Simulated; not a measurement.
# Antiferromagnetic bcc Cr: properties by level of theory

Reference values: lattice constant a 2.877 Å (measured, corrected for temperature and zero-point phonon effects; as tabulated in Levämäki et al. (2014), arXiv:1402.3671); bulk modulus 194 GPa (measured, corrected for temperature and zero-point phonon effects, our sources range from 174 to 205; as tabulated in Levämäki et al. (2014), arXiv:1402.3671); magnetic moment 0.62 μB (measured, temperature not stated, site moment; the measured ground state is an incommensurate spin density wave; as tabulated in Houchins and Viswanathan (2017), arXiv:1706.00416).

```csv
level (code),equilibrium lattice constant a (Å),bulk modulus (GPa),band gap (eV),magnetic moment (μB)
BLYP,…,…,0.00,1.17
B3LYP (VWN-RPA form),3.057,…,0.00,…
PBE0,…,101,0.69,…
r²SCANh,3.021,107,0.06,3.01
```

Question: Some entries are withheld; supply them.

Answer: 
- BLYP, equilibrium lattice constant a (Å): 2.903
- BLYP, bulk modulus (GPa): 160
- B3LYP (VWN-RPA form), bulk modulus (GPa): 91.4
- B3LYP (VWN-RPA form), magnetic moment (μB): 3.09
- PBE0, equilibrium lattice constant a (Å): 3.045
- PBE0, magnetic moment (μB): 3.15

Computed values are for a static lattice. A gap of zero means that the bands touch or overlap; how far they overlap is not shown. Spin-polarised runs: BLYP (opposed moments), B3LYP (VWN-RPA form) (opposed moments), PBE0 (opposed moments), r²SCANh (opposed moments). BLYP, B3LYP (VWN-RPA form), PBE0, r²SCANh: the commensurate order stands in for chromium's spin-density wave, and the size of the moments varies much between levels. B3LYP (VWN-RPA form), PBE0, r²SCANh: the equilibrium cell is over a tenth larger in volume than the measured one, and goes with moments far above the measured one. Moments are at each level's own equilibrium cell. Gaps are at the measured cell for BLYP and PBE0, and at the level's own equilibrium cell for B3LYP (VWN-RPA form) and r²SCANh. Real chromium is a metal, so the gaps under PBE0 and r²SCANh are not those of the real material; one as small as r²SCANh's may also close on a denser k mesh. Cutoffs and k meshes differ between the levels. The program's density-functional and Hartree–Fock values are scalar-relativistic unless marked +SOC, with PAW data made under PBE.

Caveats: the commensurate order stands in for chromium's spin-density wave, and the size of the moments varies much between levels (BLYP, B3LYP (VWN-RPA form), PBE0, r²SCANh). The program's density-functional and Hartree–Fock values are scalar-relativistic unless marked +SOC, with PAW data made under PBE.

The computed numbers hold no vibrational or temperature effects.
